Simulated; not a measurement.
A calculation on 2H MoSe2 returned lattice constant a 3.349 Å, lattice parameter c 17.475 Å, equilibrium volume per atom 28.47 Å³/atom, bulk modulus 1.30 GPa, cohesive energy 4.05 eV/atom, formation enthalpy -0.622 eV/atom.

For reference: lattice constant a 3.289 Å (measured, 300 K, no zero-point or thermal correction; as tabulated in arXiv:1605.07067); lattice parameter c 12.927 Å (measured, 300 K, not corrected to a static lattice; as tabulated in arXiv:1605.07067).

Question: Which level of theory produced these numbers?
A) PBEsol
B) PBEsol-D3(BJ)
C) RPBE
D) PBE-D3(BJ)

Answer: C, RPBE

The others give: PBEsol-D3(BJ) 3.228 Å, 12.347 Å, 18.57 Å³/atom, 67.0 GPa, 5.54 eV/atom, -0.705 eV/atom; PBE-D3(BJ) 3.277 Å, 12.731 Å, 19.73 Å³/atom, 47.0 GPa, 4.99 eV/atom, -0.679 eV/atom; PBEsol 3.269 Å, 13.121 Å, 20.25 Å³/atom, 24.3 GPa, 5.10 eV/atom, -0.719 eV/atom.

Unless a cell is named, each level is at its own relaxed cell (PBE-D3(BJ) 19.73, PBEsol 20.24, PBEsol-D3(BJ) 18.57, RPBE 28.29 Å³/atom). The lattice parameters belong to these cells, while the equilibrium volumes and bulk moduli come from equation-of-state fits, so for RPBE, with its shallow minimum, the two volumes differ slightly.

The crystal itself was run without spin with PBEsol-D3(BJ), PBE-D3(BJ), PBEsol, RPBE; a magnetic state was not tried in these runs.

Caveats: an element that serves as reference has a cell well above its measured volume (RPBE); for a layered or molecular solid the relaxed cell lies over 5 % above the published volume, where the minimum can be shallow (RPBE); the cell comes from a level without a dispersion term, which matters for the spacing of layers, chains or molecules (PBEsol, RPBE). The program's density-functional and Hartree–Fock values are scalar-relativistic unless marked +SOC, with PAW data made under PBE.
